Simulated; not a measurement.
**SiH2 (triplet): trial inputs and their diagnosis at distance Si1–H2 = 3.933 Å**

2 inputs are run for SiH2 (triplet) as typed; the log has to tell whether the result can be used and what must change.

Program: an electronic-structure code, Gaussian basis. Level of theory: the settings change from run to run. These are calculated values, not measurements.

17 further runs of the same task are left out: 14 that didn't finish, 3 set aside as unsound or not needed.

### 1 The system

The geometry derives from a PBE0/def2-TZVP stationary point (not a proven minimum). One bond is set to the value named and the two fragments are kept rigid.

3 atoms, charge 0, spin multiplicity 3.

Atoms are counted from 1 here; the program's logs count them from 0.

Bond lengths: Si1–H3 1.486 Å.

### 2 Attempt 1

The input, in.yaml:

```yaml
crystal:
  periodic: [false, false, false]
  atoms:
    - {symbol: Si, position_ang: [0.000000, -0.048959, 0.037302]}
    - {symbol: H, position_ang: [0.000000, 1.012217, -1.753200]}
    - {symbol: H, position_ang: [0.000000, 0.351991, 0.713817]}
basis:
  gaussian: {orbitals: cc-pVDZ}
magnetization: {spin_polarized: false, initial_magnetization: 2}
correlation: {method: fic_nevpt4_sd, electrons: outside_noble_gas, active_space: {window: {electrons: 4, orbitals: 8}, states: [{multiplicity: 3, weights: [1, 0.5, 1]}], root: 1}}
```

Command:

```
dft run in.yaml --threads 1 --pin off --events-out ev --progress --plain --max-ram 2393MiB
```

Log:

```text
Functional definition: HF
  name "HF"
  cite "Fock, Z. Phys. 61, 126 (1930) doi:10.1007/BF01340294"
  parent pbe
  exchange = exact_x
  correlation = 0
492 factors; integrals over basis functions are off by at most 1.5e-7 eV
mean field evaluation 1: about -7873.4911 eV, gradient 9.0e0 eV
mean field evaluation 2: about -7873.4929 eV, gradient 9.0e0 eV
mean field evaluation 4: about -7874.2373 eV, gradient 7.6e-1 eV
mean field evaluation 8: about -7874.2463 eV, gradient 1.6e-3 eV
mean field -7874.24625413 eV, -289.3732124835 hartree, gradient 3.1e-6 eV, S^2 2.000000; 0 other end points of the search recorded, 0 dependent functions left out
reference -7874.24625413 eV, -289.3732124835 hartree; 9, 7 occupied and 19, 21 virtual orbitals, 492 factors
state -7875.33893965 eV, -289.4133679355 hartree
state -7872.76515040 eV, -289.3187829252 hartree
state -7872.44377786 eV, -289.3069727024 hartree
state -7875.33893965 eV, -289.4133679355 hartree; corrected -7877.18488698 eV, -289.4812052489 hartree
state -7872.76515040 eV, -289.3187829252 hartree; corrected -7874.65715382 eV, -289.3883127686 hartree
state -7872.44377786 eV, -289.3069727024 hartree; corrected -7874.24896362 eV, -289.3733120555 hartree
Total energy: -7874.65715382 eV, -289.3883127686 hartree
```

Run time: 4.5 s. Hardware: 1 thread of Arm Neoverse V2, shared host.

**Diagnosis.** The run converged, which proves nothing about the input. The coordinates are scaled by the bohr-ångström factor. The shortest distance is 0.79 Å, against 1.49 Å in the geometry of step 1. Its energy belongs to another geometry. Fix: restore the coordinates in ångström.

### 3 Attempt 2

The input, in.yaml:

```yaml
crystal:
  periodic: [false, false, false]
  atoms:
    - {symbol: Si, position_ang: [0.000000, -0.092515, 0.070487]}
    - {symbol: H, position_ang: [0.000000, 1.912730, -3.312926]}
    - {symbol: H, position_ang: [0.000000, 0.665137, 1.348861]}
basis:
  gaussian: {orbitals: def2-TZVPP}
magnetization: {spin_polarized: false, initial_magnetization: 2}
correlation: {method: ccsdtq, electrons: all}
scf: {lower_state_search: full}
```

Same command.

Log:

```text
Functional definition: HF
  name "HF"
  cite "Fock, Z. Phys. 61, 126 (1930) doi:10.1007/BF01340294"
  parent pbe
  exchange = exact_x
  correlation = 0
729 factors; integrals over basis functions are off by at most 1.6e-7 eV
mean field evaluation 1: about -7888.5083 eV, gradient 8.0e0 eV
mean field evaluation 2: about -7888.5095 eV, gradient 8.0e0 eV
mean field evaluation 4: about -7889.3011 eV, gradient 2.0e0 eV
mean field evaluation 8: about -7889.3615 eV, gradient 1.0e-1 eV
mean field evaluation 16: about -7889.2489 eV, gradient 3.1e0 eV
mean field evaluation 32: about -7889.3617 eV, gradient 5.5e-6 eV
mean field evaluation 64: about -7889.3607 eV, gradient 1.3e-1 eV
mean field evaluation 96: about -7889.3425 eV, gradient 3.9e-2 eV
mean field evaluation 128: about -7889.0964 eV, gradient 5.5e0 eV
mean field evaluation 160: about -7882.9248 eV, gradient 2.9e-2 eV
mean field evaluation 192: about -7889.3425 eV, gradient 2.8e-3 eV
mean field evaluation 224: about -7883.2768 eV, gradient 1.9e-1 eV
mean field -7889.36165886 eV, -289.9286933618 hartree, gradient 1.9e-6 eV, S^2 2.000000; 11 other end points of the search recorded, 0 dependent functions left out
mean field evaluation 256: about -7889.4978 eV, gradient 2.0e-2 eV
mean field evaluation 288: about -7889.1830 eV, gradient 3.5e0 eV
mean field evaluation 320: about -7889.4792 eV, gradient 1.1e-1 eV
mean field evaluation 352: about -7889.5004 eV, gradient 1.2e-2 eV
determinant -7889.36165886 eV, -289.9286933618 hartree, with singles and doubles -7896.48946039 eV, -290.1906352365 hartree
determinant -7889.34250854 eV, -289.9279896003 hartree, with singles and doubles -7896.47268959 eV, -290.1900189209 hartree
determinant -7889.36165886 eV, -289.9286933618 hartree, with singles and doubles -7896.42667211 eV, -290.1883278097 hartree
determinant -7889.34250854 eV, -289.9279896003 hartree, with singles and doubles -7896.41011704 eV, -290.1877194223 hartree
reference -7889.36165886 eV, -289.9286933618 hartree; 9, 7 occupied and 61, 63 virtual orbitals, 729 factors
Error: with its amplitudes the run needs 101.48 GiB of memory by its plan, which may be too low or too high, and 2.33 GiB are given
refused for memory
```

Run time: 18 s. Hardware: 1 thread of Arm Neoverse V2, shared host; peak memory 0.37 GiB.

**Diagnosis.** The run was refused for memory. The method is too large for the memory allowed. Fix: freeze cores, shrink the basis or take a lower level.

### 4 How the runs ended

| attempt | level | ended | cause | time |
| --- | --- | --- | --- | --- |
| 1 | NEVPT4(SD)(4,8)/cc-pVDZ | converged | the coordinates are scaled by the bohr-ångström factor | 4.5 s |
| 2 | CCSDTQ on ROHF/def2-TZVPP | out of memory | the method is too large for the memory allowed | 18 s |

1 converged, 1 out of memory. The input that converges on a wrong geometry or spin is the dangerous one: no error points at it, so geometry and ⟨S²⟩ have to be checked.
